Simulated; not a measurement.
SnTe (rock salt, Fm-3m), plane-wave PAW PBE, all energies at zero smearing, with the estimated change up to a 700 eV cutoff added, with one set of potentials and settings (totals compare only within such a set). Cell of 2 atoms (1 Sn, 1 Te): -13004.747 eV.

```csv
element,reference phase,E (eV/atom)
Sn,"Fd-3m, 2 atoms in the cell",-6024.2128
Te,"P3_221, 3 atoms in the cell",-6979.9590
```

Formation energy per atom, worked out: (-13004.747 − 1×(-6024.2128) − 1×(-6979.9590))/2 = -0.288 eV/atom (-28 kJ per mol of atoms), at 0 K, without zero-point energy or fitted corrections.

Measured, for comparison: ΔH_f (eV/atom) -0.31 [room temperature; 298 K; as given in Amanda Wang, Ryan Kingsbury, Matthew McDermott et al., Scientific Reports (2021), doi:10.1038/s41598-021-94550-5] against -0.29. The calculation is for a static lattice.

Symmetry was held in the PBE relaxation. At this level the phase is dynamically unstable (imaginary phonons). The references are the lowest solids computed at this level, not always the standard phases. Spin–orbit coupling is left out wherever it is not named.

Potentials: the later of the program's two PAW sets.
